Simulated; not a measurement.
Computed properties of TiAl3

TiAl3:
```
TiAl3
1.0
   -1.91181     1.91181     4.28133
    1.91181    -1.91181     4.28133
    1.91181     1.91181    -4.28133
Al Ti
3 1
Direct
  0.50000   0.50000   0.00000
  0.75000   0.25000   0.50000
  0.25000   0.75000   0.50000
  0.00000   0.00000   0.00000
```

Space group I4/mmm (No. 139); conventional cell a = 3.8236 Å, b = 3.8236 Å, c = 8.5627 Å, α = 90.00°, β = 90.00°, γ = 90.00°.

Method: the unnamed program at the r²SCAN level (PAW). Structure relaxed to zero pressure with the same functional. Other levels are named where they apply.

**Cell and energy**

```json
{
 "volume_per_atom": "15.65 Å³",
 "density": "3.42 g/cm³",
 "Formation energy from the elements (no fitted shifts)": "-0.43 eV/atom"
}
```

**Electronic structure**

```json
{
  "electronic_character": "metallic (no gap)",
  "Density of states at the Fermi level": "0.40 states/eV per atom (mean over ±0.08 eV)"
}
```

**Mechanics**

```json
{
  "Bulk modulus (Birch–Murnaghan fit)": "115 GPa",
  "Pressure derivative B′": "4.0"
}
```

**Phonons**

```json
{
  "highest_zone_centre_frequency": "44.8 meV",
  "zone_centre_stability": "no imaginary mode at Γ"
}
```

**Charges**

```json
{
  "bader_charges": "Al -0.31 to -0.28, Ti +0.91 e"
}
```

Measured values beside these (the calculation is for a static lattice, so differences also hold thermal and zero-point effects unless the basis says static lattice):

| quantity | measured | r²SCAN | basis and source |
|---|---|---|---|
| ΔH_f (eV/atom) | -0.38 | -0.43 | room temperature; 298 K; as given in Amanda Wang, Ryan Kingsbury, Matthew McDermott et al., Scientific Reports (2021), doi:10.1038/s41598-021-94550-5 |

Symmetry was held in the r²SCAN relaxation. The run is not spin-polarised. As this level gives no gap, phonon frequencies hold no LO–TO term and depend on the k-mesh and smearing (Fermi–Dirac, 0.1 eV here). Axis ratios of metals converge slowly with the k-mesh, so a and c are less sure than the volume. The references are the lowest solids computed at this level, not always the standard phases.

Potentials: the later of the program's two PAW sets.
